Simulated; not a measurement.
## FeCl2: computed property card

FeCl₂:
```
CELL_PARAMETERS angstrom
      1.68505     0.97286     5.76732
     -1.68505     0.97286     5.76732
      0.00000    -1.94573     5.76732
ATOMIC_POSITIONS crystal
  Fe 0.00000 0.00000 0.00000
  Cl 0.25294 0.25294 0.25294
  Cl 0.74706 0.74706 0.74706
```
The run is spin-polarised; directions of the spins, atom by atom: ↑ 0 0.

Space group R-3m (No. 166); conventional cell a = 3.3701 Å, b = 3.3701 Å, c = 17.3020 Å, α = 90.00°, β = 90.00°, γ = 120.00°.

Method: the unnamed program at the LDA level (PAW). Geometry: relaxed at this level of theory. Other levels are named where they apply.

### Cell and energy

| Property | Value |
|---|---|
| Volume per atom | 18.91 Å³ |
| Density | 3.71 g/cm³ |
| Formation energy from the elements (no fitted shifts) | -0.63 eV/atom |

### Electronic structure

| Item | Value |
|---|---|
| Electronic character | metallic (no gap) |
| Density of states at the Fermi level | 0.55 states/eV per atom (mean over ±0.08 eV) |

### Magnetism

| Property | Result |
|---|---|
| Magnetic order | ferromagnetic |
| Net moment | 1.33 μB per atom |

### Mechanics

| Item | Result |
|---|---|
| Bulk modulus (Birch–Murnaghan fit) | 238 kbar |
| Pressure derivative B′ | 12.7 |

### Charges

| Item | Result |
|---|---|
| Bader charges | Fe +1.13, Cl -0.57 e |

Measured values beside these (the calculation is for a static lattice, so differences also hold thermal and zero-point effects unless the basis says static lattice):

```tsv
quantity	measured	LDA	basis and source
ΔH_f (eV/atom)	-1.18	-0.63	room temperature; 298 K; as given in Amanda Wang, Ryan Kingsbury, Matthew McDermott et al., Scientific Reports (2021), doi:10.1038/s41598-021-94550-5
```

The workflow started from an entry of the Crystallography Open Database (COD). Whether it is the stable phase at ambient conditions was not checked. The cell was relaxed with LDA under the symmetry of its start; whether a distortion lowers the energy is not shown. Spin order of the final state: ferromagnetic, the only order run, not a proven ground state. The cell computed holds one magnetic atom, so no antiferromagnetic order was within reach. No Hubbard U is applied. A crystal of weakly bound layers computed without a dispersion correction: the cell and the soft elastic constants depend strongly on that. The compound may be a true metal, but semilocal functionals without U, or a wrong spin order, can also close a gap. The references are the lowest solids computed at this level, not always the standard phases (solids in place of the gases).

Potentials: the later of the program's two PAW sets.
